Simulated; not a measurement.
Enthalpy of formation of some silicides

Method: PBEsol-D3(BJ) (plane waves, PAW; the unnamed code). References are measured values at room or unstated temperature, uncorrected unless marked, so that the deviations hold thermal and zero-point effects besides the level's error.

Values in eV/atom.

```
solid                                                     reference  PBEsol-D3(BJ)  deviation (eV/atom)
--------------------------------------------------------  ---------  -------------  -------------------
B20 (FeSi-type) FeSi                                         -0.400         -0.762               -0.362
A15 V3Si (cubic form, which distorts at low temperature)     -0.481         -0.563               -0.082
B20 (FeSi-type) RuSi                                         -0.602         -0.786               -0.184
A15 Mo3Si                                                    -0.324         -0.423               -0.099
C11b WSi2                                                    -0.283         -0.569               -0.286
ZrSi2 (Cmcm, No. 63)                                         -0.625         -0.858               -0.233
B20 (FeSi-type) CoSi                                         -0.511         -0.847               -0.336
fluorite CoSi2                                               -0.362         -0.665               -0.303
antifluorite Mg2Si                                           -0.269         -0.163               +0.106
C11b MoSi2                                                   -0.496         -0.720               -0.224
```

Over these 10 solids the mean deviation is -0.200 eV/atom, the mean absolute deviation 0.222 eV/atom (median 0.228 eV/atom), and the worst case B20 (FeSi-type) FeSi at -0.362 eV/atom; the value is too low in 9 of 10 cases.

Spin–orbit coupling is left out, also for the solids with elements from indium on (C11b WSi2); its size isn't shown.

Formation is from the elements' reference phases, gases as molecules.

Differences are worked out from the printed values.

Each level is taken at its own relaxed cell. Caveats: symmetry holds this phase in the static calculation, where it need not be a minimum (A15 V3Si); the relaxation could not lower the start's symmetry, so the cell can be a saddle point above a distorted one (ZrSi2). The unnamed code's density-functional and Hartree–Fock values are scalar-relativistic unless marked +SOC, with PAW data made under PBE.

The unnamed code's runs of these silicides have no spin polarisation; the bcc iron reference was run with it.

Not in this set, of the silicides and borides with a reference value in our tables and a result at some level: 46 for no value at PBEsol-D3(BJ) (not run, a failed fit, an unstable or unbound cell, or a value held back for tests); 17 for a reference of another kind, counted apart. These can be a level's best or worst cases. At least 8 more with a reference value are held back for tests. Solids without a released value at any level aren't counted. Sums of energies from LAMMPS, tight-binding programs and other DFT programs aren't taken. Layered and molecular crystals are counted apart.

References as tabulated in Wang et al. (2021), doi:10.1038/s41598-021-94550-5; the CRC Handbook.
